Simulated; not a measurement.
**AlSiH₃ (triplet): one geometry, many settings at a displaced geometry (v1)**

Aim: run AlSiH₃ (triplet) at one geometry under a spread of methods and options, and see what each costs and gives.

Program: an electronic-structure code, Gaussian basis. Level of theory: the settings change from run to run. These are calculated values, not measurements.

32 further runs of the same task are left out: 6 for a known fault of the program, 11 that didn't finish, 15 set aside as unsound or not needed.

## Step 1: What is computed

The geometry is a PBE0/def2-TZVP stationary point (not a proven minimum) with its atoms shifted at random (size 0.040 Å).

5 atoms, charge 0, spin multiplicity 3.

Atoms are counted from 1 here; the program's logs count them from 0.

Bond lengths: Si1–Al2 2.399 Å, Si1–H3 1.501 Å, Al2–H4 1.590 Å, Al2–H5 1.609 Å. Angles: Al2–Si1–H3 122.7°, Si1–Al2–H4 119.5°, Si1–Al2–H5 120.1°, H4–Al2–H5 120.2°.

As a file:

```xyz
5

Si    0.0022   -0.0809    1.2086
Al    0.0014    0.0362   -1.1877
H     0.0494    1.1408    2.0797
H    -0.0534    1.4561   -1.9017
H    -0.0958   -1.3117   -2.0603
```

## Step 2: CISD/6-31G

File in.yaml:

```yaml
crystal:
  periodic: [false, false, false]
  atoms:
    - {symbol: Si, position_ang: [0.002236, -0.080919, 1.208554]}
    - {symbol: Al, position_ang: [0.001402, 0.036221, -1.187686]}
    - {symbol: H, position_ang: [0.049366, 1.140756, 2.079718]}
    - {symbol: H, position_ang: [-0.053410, 1.456141, -1.901730]}
    - {symbol: H, position_ang: [-0.095795, -1.311748, -2.060285]}
basis:
  gaussian: {orbitals: 6-31G, point_charges: [{charge: 0.50, position_ang: [3.555, 0.140, 0.886]}]}
magnetization: {spin_polarized: false, initial_magnetization: 2}
correlation: {active_space: {ras: {orbitals: [14, 2, 16], electrons: 30, max_holes: 2, max_particles: 2}, fixed_orbitals: true}}
```

Run with:

```
$ dft run in.yaml --threads 1 --pin off --events-out ev --progress --plain --max-ram 2393MiB
```

The log of the run:

```text
Functional definition: HF
  name "HF"
  cite "Fock, Z. Phys. 61, 126 (1930) doi:10.1007/BF01340294"
  parent pbe
  exchange = exact_x
  correlation = 0
374 factors; integrals over basis functions are off by at most 2.0e-4 eV
mean field evaluation 1: about -14487.7498 eV, gradient 8.1e0 eV
mean field evaluation 2: about -14487.7530 eV, gradient 8.1e0 eV
mean field evaluation 4: about -14488.6099 eV, gradient 7.4e-1 eV
mean field evaluation 8: about -14488.6253 eV, gradient 5.3e-3 eV
mean field -14488.62534463 eV, -532.4471606723 hartree, gradient 8.8e-6 eV, S^2 2.000000; 0 other end points of the search recorded, 0 dependent functions left out
reference -14488.62534463 eV, -532.4471606723 hartree; 16, 14 occupied and 16, 18 virtual orbitals, 374 factors
state -14491.23271260 eV, -532.5429796776 hartree
Total energy: -14491.23271260 eV, -532.5429796776 hartree
```

Run time: 27 s. Hardware: 1 thread of Arm Neoverse N1, shared host.

From the report: 423,936 determinants.

## Step 3: BCCD on UHF/6-31G

File in.yaml:

```yaml
crystal:
  periodic: [false, false, false]
  atoms:
    - {symbol: Si, position_ang: [0.002236, -0.080919, 1.208554]}
    - {symbol: Al, position_ang: [0.001402, 0.036221, -1.187686]}
    - {symbol: H, position_ang: [0.049366, 1.140756, 2.079718]}
    - {symbol: H, position_ang: [-0.053410, 1.456141, -1.901730]}
    - {symbol: H, position_ang: [-0.095795, -1.311748, -2.060285]}
basis:
  gaussian: {orbitals: 6-31G}
magnetization: {spin_polarized: true, initial_magnetization: 2}
correlation: {method: bccd, electrons: valence, diis_vectors: 1}
accuracy: high
scf: {lower_state_search: off}
```

Same command.

The log of the run:

```text
Functional definition: HF
  name "HF"
  cite "Fock, Z. Phys. 61, 126 (1930) doi:10.1007/BF01340294"
  parent pbe
  exchange = exact_x
  correlation = 0
these checks for a lower state are left out or cut short: stability, starts, cluster_reference, orbital_swaps, neighbouring_geometries, increment
720 factors; integrals over basis functions are off by at most 3.5e-9 eV
mean field evaluation 1: about -14487.8006 eV, gradient 6.5e0 eV
mean field evaluation 2: about -14487.8053 eV, gradient 6.5e0 eV
mean field evaluation 4: about -14488.6548 eV, gradient 9.5e-1 eV
mean field evaluation 8: about -14488.6999 eV, gradient 3.3e-3 eV
mean field -14488.69990789 eV, -532.4499008215 hartree, gradient 4.8e-8 eV, S^2 2.009977; 0 other end points of the search recorded, 0 dependent functions left out
10 core orbitals not correlated: weight in the atoms' cores, before any rotation towards them, 1.000 or more for the frozen orbitals, at most 0.000 for the correlated occupied ones
reference -14488.69990789 eV, -532.4499008215 hartree; 6, 4 occupied and 16, 18 virtual orbitals, 720 factors
second order -1.78766890 eV of doubles, -0.00000000 eV of singles
cycle   1  -2.25858347 eV  change   -4.7e-1 eV  update   6.5e-2
cycle   2  -2.49819364 eV  change   -2.4e-1 eV  update   3.0e-2
cycle   3  -2.51420988 eV  change   -1.6e-2 eV  update   1.0e-2
cycle   4  -2.51530173 eV  change   -1.1e-3 eV  update   5.8e-3
cycle   5  -2.51176263 eV  change    3.5e-3 eV  update   2.5e-3
cycle   6  -2.50929552 eV  change    2.5e-3 eV  update   1.1e-3
cycle   7  -2.50827096 eV  change    1.0e-3 eV  update   5.2e-4
cycle   8  -2.50785677 eV  change    4.1e-4 eV  update   2.9e-4
cycle   9  -2.50773841 eV  change    1.2e-4 eV  update   1.6e-4
cycle  10  -2.50773552 eV  change    2.9e-6 eV  update   9.5e-5
cycle  11  -2.50774941 eV  change   -1.4e-5 eV  update   5.4e-5
cycle  12  -2.50776222 eV  change   -1.3e-5 eV  update   3.1e-5
cycle  13  -2.50776624 eV  change   -4.0e-6 eV  update   1.8e-5
cycle  14  -2.50776843 eV  change   -2.2e-6 eV  update   1.0e-5
cycle  15  -2.50776850 eV  change   -7.2e-8 eV  update   5.8e-6
cycle  16  -2.50776892 eV  change   -4.2e-7 eV  update   3.1e-6
cycle  17  -2.50776894 eV  change   -1.7e-8 eV  update   1.7e-6
cycle  18  -2.50776907 eV  change   -1.3e-7 eV  update   9.5e-7
cycle  19  -2.50776909 eV  change   -1.2e-8 eV  update   5.5e-7
cycle  20  -2.50776916 eV  change   -7.4e-8 eV  update   3.1e-7
cycle  21  -2.50776919 eV  change   -2.8e-8 eV  update   1.8e-7
cycle  22  -2.50776920 eV  change   -7.5e-9 eV  update   1.1e-7
cycle  23  -2.50776919 eV  change    9.0e-9 eV  update   6.3e-8
cycle  24  -2.50776920 eV  change   -1.5e-8 eV  update   4.4e-8
cycle  25  -2.50776919 eV  change    1.4e-8 eV  update   3.1e-8
cycle  26  -2.50776919 eV  change   -2.2e-9 eV  update   2.2e-8
cycle  27  -2.50776920 eV  change   -1.3e-8 eV  update   6.3e-8
cycle  28  -2.50776921 eV  change   -1.2e-8 eV  update   2.4e-8
cycle  29  -2.50776922 eV  change   -4.6e-9 eV  update   8.3e-9
cycle  30  -2.50776922 eV  change   -1.9e-9 eV  update   4.0e-9
cycle  31  -2.50776922 eV  change  -4.6e-10 eV  update   2.0e-9
cycle  32  -2.50776922 eV  change  -2.4e-11 eV  update  9.2e-10
Total energy: -14491.20767711 eV, -532.5420596406 hartree
Checks for a lower state left out: stability, starts, cluster_reference, orbital_swaps, neighbouring_geometries, increment
```

Run time: 1.7 s. Hardware: 1 thread of Arm Neoverse N1, shared host.

From the report: ⟨S²⟩ of the determinant 2.010 (pure triplet: 2.00); correlation -2.5078 eV; largest double amplitude 0.03.

## Step 4: BCCD(T) on UHF/cc-pVDZ

Changes to in.yaml since step 3:

```diff
@@ -9,6 +9,6 @@
 basis:
-  gaussian: {orbitals: 6-31G}
+  gaussian: {orbitals: cc-pVDZ}
 magnetization: {spin_polarized: true, initial_magnetization: 2}
-correlation: {method: bccd, electrons: valence, diis_vectors: 1}
-accuracy: high
+correlation: {method: bccd_t, electrons: outside_noble_gas}
 scf: {lower_state_search: off}
+output: {forces: true}
```

Launched as before.

The log of the run:

```text
Functional definition: HF
  name "HF"
  cite "Fock, Z. Phys. 61, 126 (1930) doi:10.1007/BF01340294"
  parent pbe
  exchange = exact_x
  correlation = 0
these checks for a lower state are left out or cut short: starts, cluster_reference, orbital_swaps, neighbouring_geometries, increment
494 factors; integrals over basis functions are off by at most 1.2e-3 eV
mean field evaluation 1: about -14489.6799 eV, gradient 7.8e0 eV
mean field evaluation 2: about -14489.6823 eV, gradient 7.8e0 eV
mean field evaluation 4: about -14490.7303 eV, gradient 9.1e-1 eV
mean field evaluation 8: about -14490.7688 eV, gradient 9.8e-3 eV
mean field -14490.76875792 eV, -532.5259296576 hartree, gradient 9.0e-6 eV, S^2 2.015989; 0 other end points of the search recorded, 0 dependent functions left out
10 core orbitals not correlated: weight in the atoms' cores, before any rotation towards them, 1.000 or more for the frozen orbitals, at most 0.000 for the correlated occupied ones
reference -14490.76875792 eV, -532.5259296576 hartree; 6, 4 occupied and 35, 37 virtual orbitals, 494 factors
second order -3.58187080 eV of doubles, -0.00000000 eV of singles
cycle   1  -4.33122289 eV  change   -7.5e-1 eV  update   7.2e-2
cycle   2  -4.61088734 eV  change   -2.8e-1 eV  update   3.0e-2
cycle   3  -4.62109359 eV  change   -1.0e-2 eV  update   1.2e-2
cycle   4  -4.61964952 eV  change    1.4e-3 eV  update   5.8e-3
cycle   5  -4.61886531 eV  change    7.8e-4 eV  update   3.1e-3
cycle   6  -4.61869710 eV  change    1.7e-4 eV  update   1.3e-3
cycle   7  -4.61930768 eV  change   -6.1e-4 eV  update   5.0e-4
cycle   8  -4.61942861 eV  change   -1.2e-4 eV  update   2.3e-4
cycle   9  -4.61924558 eV  change    1.8e-4 eV  update   9.3e-5
cycle  10  -4.61927743 eV  change   -3.2e-5 eV  update   3.7e-5
cycle  11  -4.61928180 eV  change   -4.4e-6 eV  update   1.6e-5
cycle  12  -4.61928895 eV  change   -7.2e-6 eV  update   6.1e-6
cycle  13  -4.61928507 eV  change    3.9e-6 eV  update   2.5e-6
cycle  14  -4.61928339 eV  change    1.7e-6 eV  update   8.9e-7
perturbative correction -0.11958982 eV, -0.0043948448 hartree
the calculation of the forces begins
Total energy: -14495.50763113 eV, -532.7000800360 hartree
Atom 0 at     0.002236    -0.080919     1.208554 Å, force     0.048881    -0.071629     0.126150 eV/Å
Atom 1 at     0.001402     0.036221    -1.187686 Å, force    -0.212689    -0.202592    -0.454878 eV/Å
Atom 2 at     0.049366     1.140756     2.079718 Å, force    -0.001512     0.056155     0.070845 eV/Å
Atom 3 at    -0.053410     1.456141    -1.901730 Å, force     0.076877     0.026106     0.039684 eV/Å
Atom 4 at    -0.095795    -1.311748    -2.060285 Å, force     0.088443     0.191960     0.218199 eV/Å
Dipole moment:     0.037558    -0.001449     0.027732 e Å
Checks for a lower state left out: starts, cluster_reference, orbital_swaps, neighbouring_geometries, increment
```

It took 7.5 s on 1 thread of Arm Neoverse N1, shared host.

From the report: ⟨S²⟩ of the determinant 2.016 (pure triplet: 2.00); correlation -4.7389 eV; largest double amplitude 0.03.

## Step 5: BCCD(T)/cc-pVDZ

Changes to in.yaml since step 4:

```diff
@@ -10,5 +10,6 @@
   gaussian: {orbitals: cc-pVDZ}
-magnetization: {spin_polarized: true, initial_magnetization: 2}
+magnetization: {spin_polarized: false, initial_magnetization: 2}
+hamiltonian: {xc: {name: B3LYP}}
 correlation: {method: bccd_t, electrons: outside_noble_gas}
-scf: {lower_state_search: off}
+scf: {omitted_lower_state_checks: [cluster_reference]}
 output: {forces: true}
```

The command is unchanged.

The log of the run:

```text
Functional definition: B3LYP
  name "B3LYP"
  cite "Stephens, Devlin, Chabalowski & Frisch, J. Phys. Chem. 98, 11623 (1994) doi:10.1021/j100096a001"
  cite "Becke, Phys. Rev. A 38, 3098 (1988) doi:10.1103/PhysRevA.38.3098"
  cite "Lee, Yang & Parr, Phys. Rev. B 37, 785 (1988) doi:10.1103/PhysRevB.37.785"
  cite "Vosko, Wilk & Nusair, Can. J. Phys. 58, 1200 (1980) doi:10.1139/p80-159"
  parameter a0 = 0.2
  parameter ax = 0.72
  parameter ac = 0.81
  exchange = (1 - a0 - ax)*slater_x + ax*b88_x + a0*exact_x
  correlation = (1 - ac)*vwn_rpa_c + ac*lyp_c
these checks for a lower state are left out or cut short: cluster_reference
494 factors; integrals over basis functions are off by at most 1.2e-3 eV
mean field evaluation 1: about -14521.1167 eV, gradient 1.1e1 eV
mean field evaluation 2: about -14521.1653 eV, gradient 1.0e1 eV
mean field evaluation 4: about -14521.6978 eV, gradient 1.7e0 eV
mean field evaluation 8: about -14521.7207 eV, gradient 1.4e-1 eV
mean field evaluation 16: about -14521.7209 eV, gradient 5.9e-5 eV
mean field -14521.72088991 eV, -533.6633995283 hartree, gradient 5.0e-6 eV, S^2 2.000000; 0 other end points of the search recorded, 0 dependent functions left out
10 core orbitals not correlated: weight in the atoms' cores, before any rotation towards them, 1.000 or more for the frozen orbitals, at most 0.000 for the correlated occupied ones
reference -14490.28362224 eV, -532.5081012503 hartree; 6, 4 occupied and 35, 37 virtual orbitals, 494 factors
second order -3.87311706 eV of doubles, -0.23623916 eV of singles
cycle   1  -4.77884149 eV  change   -6.7e-1 eV  update   6.2e-2
cycle   2  -4.99363027 eV  change   -2.1e-1 eV  update   2.1e-2
cycle   3  -5.01202164 eV  change   -1.8e-2 eV  update   6.0e-3
cycle   4  -5.01259739 eV  change   -5.8e-4 eV  update   2.8e-3
cycle   5  -5.01180607 eV  change    7.9e-4 eV  update   1.1e-3
cycle   6  -5.01142601 eV  change    3.8e-4 eV  update   4.4e-4
cycle   7  -5.01143112 eV  change   -5.1e-6 eV  update   1.8e-4
cycle   8  -5.01144801 eV  change   -1.7e-5 eV  update   6.0e-5
cycle   9  -5.01143056 eV  change    1.7e-5 eV  update   2.5e-5
cycle  10  -5.01142541 eV  change    5.1e-6 eV  update   1.1e-5
cycle  11  -5.01142520 eV  change    2.1e-7 eV  update   5.3e-6
cycle  12  -5.01142495 eV  change    2.6e-7 eV  update   2.3e-6
cycle  13  -5.01142447 eV  change    4.7e-7 eV  update   1.1e-6
perturbative correction -0.11991344 eV, -0.0044067378 hartree
the calculation of the forces begins
Total energy: -14495.41496016 eV, -532.6966744406 hartree
Atom 0 at     0.002236    -0.080919     1.208554 Å, force     0.048770    -0.073711     0.129819 eV/Å
Atom 1 at     0.001402     0.036221    -1.187686 Å, force    -0.212567    -0.202013    -0.459310 eV/Å
Atom 2 at     0.049366     1.140756     2.079718 Å, force    -0.001436     0.057762     0.071726 eV/Å
Atom 3 at    -0.053410     1.456141    -1.901730 Å, force     0.076833     0.026253     0.039567 eV/Å
Atom 4 at    -0.095795    -1.311748    -2.060285 Å, force     0.088400     0.191709     0.218198 eV/Å
Dipole moment:     0.037547    -0.001590     0.027215 e Å
Checks for a lower state left out: cluster_reference
```

Run time: 13 s. Hardware: 1 thread of Arm Neoverse N1, shared host.

From the report: correlation -5.1313 eV; largest double amplitude 0.03.

## Step 6: BCCD/STO-3G

File in.yaml:

```yaml
crystal:
  periodic: [false, false, false]
  atoms:
    - {symbol: Si, position_ang: [0.002236, -0.080919, 1.208554]}
    - {symbol: Al, position_ang: [0.001402, 0.036221, -1.187686]}
    - {symbol: H, position_ang: [0.049366, 1.140756, 2.079718]}
    - {symbol: H, position_ang: [-0.053410, 1.456141, -1.901730]}
    - {symbol: H, position_ang: [-0.095795, -1.311748, -2.060285]}
basis:
  gaussian: {orbitals: STO-3G}
magnetization: {spin_polarized: true, initial_magnetization: 2}
hamiltonian: {xc: {name: PBE}}
correlation: {method: bccd, electrons: outside_noble_gas}
accuracy: high
```

Launched as before.

The log of the run:

```text
Functional definition: PBE
  name "PBE"
  cite "Perdew, Burke & Ernzerhof, Phys. Rev. Lett. 77, 3865 (1996) doi:10.1103/PhysRevLett.77.3865"
  parent pbe
  parameter kappa = 0.804
  parameter beta = 0.06672455060314922
  exchange = pbe_x(kappa = kappa, mu = beta*pi^2/3)
  correlation = pbe_c(beta = beta)
360 factors; integrals over basis functions are off by at most 4.6e-9 eV
mean field evaluation 1: about -14337.6883 eV, gradient 1.6e1 eV
mean field evaluation 2: about -14337.6459 eV, gradient 1.6e1 eV
mean field evaluation 4: about -14339.3743 eV, gradient 4.2e0 eV
mean field evaluation 8: about -14339.6033 eV, gradient 4.4e-2 eV
mean field evaluation 16: about -14339.6033 eV, gradient 2.3e-6 eV
mean field -14339.60327686 eV, -526.9707006925 hartree, gradient 7.1e-8 eV, S^2 2.001506; 0 other end points of the search recorded, 0 dependent functions left out
10 core orbitals not correlated: weight in the atoms' cores, before any rotation towards them, 0.999 or more for the frozen orbitals, at most 0.000 for the correlated occupied ones
reference -14319.12642252 eV, -526.2181901751 hartree; 6, 4 occupied and 5, 7 virtual orbitals, 360 factors
second order -1.56178257 eV of doubles, -0.25853164 eV of singles
cycle   1  -2.23741741 eV  change   -4.2e-1 eV  update   6.8e-2
cycle   2  -2.45789929 eV  change   -2.2e-1 eV  update   2.7e-2
cycle   3  -2.48960692 eV  change   -3.2e-2 eV  update   9.2e-3
cycle   4  -2.48703870 eV  change    2.6e-3 eV  update   4.8e-3
cycle   5  -2.48490859 eV  change    2.1e-3 eV  update   1.4e-3
cycle   6  -2.48469367 eV  change    2.1e-4 eV  update   5.1e-4
cycle   7  -2.48463624 eV  change    5.7e-5 eV  update   2.2e-4
cycle   8  -2.48461889 eV  change    1.7e-5 eV  update   7.2e-5
cycle   9  -2.48459661 eV  change    2.2e-5 eV  update   2.9e-5
cycle  10  -2.48458822 eV  change    8.4e-6 eV  update   1.1e-5
cycle  11  -2.48458802 eV  change    2.0e-7 eV  update   4.4e-6
cycle  12  -2.48458824 eV  change   -2.2e-7 eV  update   1.3e-6
cycle  13  -2.48458796 eV  change    2.8e-7 eV  update   4.5e-7
cycle  14  -2.48458778 eV  change    1.8e-7 eV  update   1.8e-7
cycle  15  -2.48458780 eV  change   -1.8e-8 eV  update   7.9e-8
cycle  16  -2.48458781 eV  change   -8.7e-9 eV  update   3.7e-8
cycle  17  -2.48458780 eV  change    7.3e-9 eV  update   2.5e-8
cycle  18  -2.48458733 eV  change    4.7e-7 eV  update   9.6e-8
cycle  19  -2.48458716 eV  change    1.6e-7 eV  update   3.5e-8
cycle  20  -2.48458712 eV  change    4.6e-8 eV  update   1.3e-8
cycle  21  -2.48458712 eV  change   -4.5e-9 eV  update   5.1e-9
cycle  22  -2.48458713 eV  change   -2.4e-9 eV  update   1.6e-9
cycle  23  -2.48458712 eV  change   6.5e-11 eV  update  7.2e-10
Total energy: -14321.61100964 eV, -526.3094970678 hartree
```

Run time: 3.3 s. Hardware: 1 thread of Arm Neoverse N1, shared host.

From the report: ⟨S²⟩ of the determinant 2.002 (pure triplet: 2.00); correlation -2.4846 eV; largest double amplitude 0.04.

## Step 7: All runs side by side

Where basis and cores are those of an earlier UCCSDT(Q)/cc-pVDZ run (-14495.5452 eV), and the state is the same kind, the miss against it is given.

```csv
level,correlated,functions,energy (eV),from UCCSDT(Q) (meV),time
CISD/6-31G (beside a point charge),all,32,-14491.2327,,27 s
BCCD on UHF/6-31G,valence,32,-14491.2077,,1.7 s
BCCD(T) on UHF/cc-pVDZ,outside noble gas,51,-14495.5076,37.6,7.5 s
BCCD(T)/cc-pVDZ (on B3LYP orbitals),outside noble gas,51,-14495.4150,130.3,13 s
BCCD/STO-3G (on PBE orbitals),outside noble gas,21,-14321.6110,,3.3 s
```

## Step 8: Summary of results

| quantity | value |
| --- | --- |
| runs | 5 |
| quickest | BCCD on UHF/6-31G, 1.7 s |
| slowest | CISD/6-31G (beside a point charge), 27 s |

In words: Total energies in different bases, with other cores or another treatment of relativity can't be set against each other. CISD/6-31G (beside a point charge) took 16 times as long as BCCD on UHF/6-31G; the jobs differ in more than the method. Among the correlated runs with a miss given, it spans +38 to +130 meV. Cores frozen from Kohn-Sham orbitals shift the total energy.
